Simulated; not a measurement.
# AlCO+ (quintet): the correlation ladder, def2-QZVPP

Aim: climb from Hartree-Fock through coupled cluster for AlCO+ (quintet) at one geometry and basis, and see what each rung misses.

Method: def2-QZVPP, core rule «outside noble gas», up to 7 orbitals frozen; program: unnamed code, Gaussian basis.

Plan: UHF; ROHF; CCSD(T) on UHF.

## (1) The system

The geometry is a PBE0/def2-TZVP stationary point (not a proven minimum) of the parent state, kept for this charge and spin.

3 atoms, charge 1, spin multiplicity 5.

Atoms are counted from 1 here; the program's logs count them from 0.

Bond lengths: Al1–O2 1.815 Å, O2–C3 1.176 Å. Angles: Al1–O2–C3 180.0°.

As a file:

```xyz
3
CAlO
Al    0.0000    0.0000    1.6022
O     0.0000    0.0000   -0.2132
C     0.0000    0.0000   -1.3890
```

In the tables R marks a restricted open-shell determinant and U an unrestricted one; energies count from the table's Hartree-Fock row.

## (2) UHF

File in.yaml:

```yaml
crystal:
  periodic: [false, false, false]
  atoms:
    - {symbol: Al, position_ang: [0.000000, 0.000000, 1.602200]}
    - {symbol: O, position_ang: [0.000000, 0.000000, -0.213200]}
    - {symbol: C, position_ang: [0.000000, 0.000000, -1.389000]}
basis:
  gaussian: {orbitals: "def2-QZVPP.json"}
total_charge: 1
magnetization: {spin_polarized: true, initial_magnetization: 4}
hamiltonian: {xc: hf}
output: {orbitals: {seedname: orbitals}}
```

Started as:

```bash
> dft run in.yaml --threads 1 --pin off --events-out ev --progress --plain --max-ram 2393MiB
```

What it wrote:

```text
Functional definition: HF
  name "HF"
  cite "Fock, Z. Phys. 61, 126 (1930) doi:10.1007/BF01340294"
  parent pbe
  exchange = exact_x
  correlation = 0
888 factors; their error is unknown
mean field evaluation 1: about -9628.9853 eV, gradient 4.7e1 eV
mean field evaluation 2: about -9630.7307 eV, gradient 4.5e1 eV
mean field evaluation 4: about -9638.6883 eV, gradient 2.1e0 eV
mean field evaluation 8: about -9638.7878 eV, gradient 2.4e-1 eV
mean field evaluation 16: about -9638.8440 eV, gradient 1.1e-3 eV
mean field evaluation 32: about -9638.8438 eV, gradient 8.8e-1 eV
mean field evaluation 64: about -9638.9198 eV, gradient 5.9e-5 eV
mean field evaluation 96: about -9638.8966 eV, gradient 5.2e-1 eV
mean field evaluation 128: about -9632.0405 eV, gradient 1.5e1 eV
mean field evaluation 160: about -9638.8270 eV, gradient 2.3e0 eV
mean field evaluation 192: about -9632.4671 eV, gradient 4.3e0 eV
mean field evaluation 224: about -9635.2646 eV, gradient 1.9e-1 eV
mean field evaluation 256: about -9638.9198 eV, gradient 4.6e-5 eV
mean field -9638.91981830 eV, -354.2237698280 hartree, gradient 4.6e-5 eV, S^2 6.106595; 10 other end points of the search recorded, 0 dependent functions left out
reference -9638.91981830 eV, -354.2237698280 hartree; 15, 11 occupied and 169, 173 virtual orbitals, 888 factors
Total energy: -9638.91981830 eV, -354.2237698280 hartree
```

It took 30 s on 1 thread of Intel Xeon at 2.60GHz, shared host; peak memory 0.41 GiB.

From the report: ⟨S²⟩ of the determinant 6.107 (pure quintet: 6.00).

## (3) ROHF

Changes to in.yaml since step 2:

```diff
@@ -9,3 +9,3 @@
 total_charge: 1
-magnetization: {spin_polarized: true, initial_magnetization: 4}
+magnetization: {spin_polarized: false, initial_magnetization: 4}
 hamiltonian: {xc: hf}
```

Same command.

What it wrote:

```text
Functional definition: HF
  name "HF"
  cite "Fock, Z. Phys. 61, 126 (1930) doi:10.1007/BF01340294"
  parent pbe
  exchange = exact_x
  correlation = 0
888 factors; their error is unknown
mean field evaluation 1: about -9629.5034 eV, gradient 6.1e1 eV
mean field evaluation 2: about -9615.6746 eV, gradient 7.4e1 eV
mean field evaluation 4: about -9636.6313 eV, gradient 1.3e1 eV
mean field evaluation 8: about -9638.5003 eV, gradient 2.6e0 eV
mean field evaluation 16: about -9638.5424 eV, gradient 3.9e-4 eV
mean field evaluation 32: about -9633.8062 eV, gradient 1.1e1 eV
mean field evaluation 64: about -9637.2684 eV, gradient 1.2e1 eV
mean field evaluation 96: about -9631.5783 eV, gradient 5.4e1 eV
mean field evaluation 128: about -9638.4837 eV, gradient 3.2e0 eV
mean field -9638.59625584 eV, -354.2118791268 hartree, gradient 1.9e-5 eV, S^2 6.000000; 3 other end points of the search recorded, 0 dependent functions left out
reference -9638.59625584 eV, -354.2118791268 hartree; 15, 11 occupied and 169, 173 virtual orbitals, 888 factors
Total energy: -9638.59625584 eV, -354.2118791268 hartree
```

Wall time 12 s (1 thread of Intel Xeon at 2.60GHz, shared host); peak memory 0.41 GiB.

## (4) CCSD(T) on UHF

Changes to in.yaml since step 3:

```diff
@@ -9,4 +9,3 @@
 total_charge: 1
-magnetization: {spin_polarized: false, initial_magnetization: 4}
-hamiltonian: {xc: hf}
-output: {orbitals: {seedname: orbitals}}
+magnetization: {spin_polarized: true, initial_magnetization: 4}
+correlation: {method: ccsd_t, electrons: outside_noble_gas}
```

Started as:

```bash
> dft run in.yaml --threads 4 --pin off --events-out ev --progress --plain --max-ram 9574MiB
```

What it wrote, shortened:

```text
Functional definition: HF
  name "HF"
  cite "Fock, Z. Phys. 61, 126 (1930) doi:10.1007/BF01340294"
  parent pbe
[...]
1135 factors; integrals over basis functions are off by at most 9.4e-4 eV
[...]
mean field -9638.92006762 eV, -354.2237789904 hartree, gradient 2.9e-6 eV, S^2 6.106594; 16 other end points of the search recorded, 0 dependent functions left out
determinant -9638.92006762 eV, -354.2237789904 hartree, with singles and doubles -9648.81486846 eV, -354.5874062143 hartree
determinant -9638.84419975 eV, -354.2209908975 hartree, with singles and doubles -9648.90057916 eV, -354.5905560245 hartree
determinant -9638.29481716 eV, -354.2008014598 hartree, with singles and doubles -9647.74886161 eV, -354.5482311851 hartree
determinant -9635.69716412 eV, -354.1053394712 hartree, with singles and doubles -9644.56342478 eV, -354.4311685409 hartree
determinant -9635.67516142 eV, -354.1045308868 hartree, with singles and doubles -9645.41494835 eV, -354.4624614550 hartree
determinant -9638.92006762 eV, -354.2237789904 hartree, with singles and doubles -9648.80453437 eV, -354.5870264434 hartree
determinant -9638.84419975 eV, -354.2209908975 hartree, with singles and doubles -9648.83191441 eV, -354.5880326412 hartree
7 core orbitals not correlated: weight in the atoms' cores, before any rotation towards them, 1.000 or more for the frozen orbitals, at most 0.000 for the correlated occupied ones
reference -9638.84419975 eV, -354.2209908975 hartree; 8, 4 occupied and 169, 173 virtual orbitals, 1135 factors
second order -9.74907798 eV of doubles, -0.00000000 eV of singles
cycle   1  -9.98771357 eV  change    1.1e-6 eV  update   1.8e-6
perturbative correction -0.53997336 eV, -0.0198436550 hartree
Total energy: -9649.37188668 eV, -354.6078762562 hartree
```

It took 68 s on 4 threads of Intel Xeon at 2.60GHz, shared host; peak memory 4.3 GiB.

From the report: ⟨S²⟩ of the determinant 6.048 (pure quintet: 6.00); correlation -10.5277 eV; T1 0.055; largest double amplitude 0.12.

## (5) The ladder

No level here is safe as a reference; UCCSD(T) serves as a yardstick only. Rows without a time are mean-field rows or come out of runs for another level: lower rungs of the coupled-cluster runs, or the Hartree-Fock search.

Differences are taken before rounding.

```csv
method,energy from the lowest ROHF (kcal/mol),from UCCSD(T) (kcal/mol),time
ROHF,0.00,+248.49,
UHF,-7.46,+241.03,30 s
UMP2,-230.54,+17.96,
UCCSD,-236.04,+12.45,
UCCSD(T),-248.49,0,68 s
```

## (6) What came out

```
                    quantity            value
UCCSD(T) from the ROHF energy      -10.7756 eV
          UMP2 from UCCSD(T)  +17.96 kcal/mol
```

What this shows: Coupled cluster took another determinant than the lowest Hartree-Fock one. Warnings: spin contamination; coupled cluster took another determinant than the lowest.
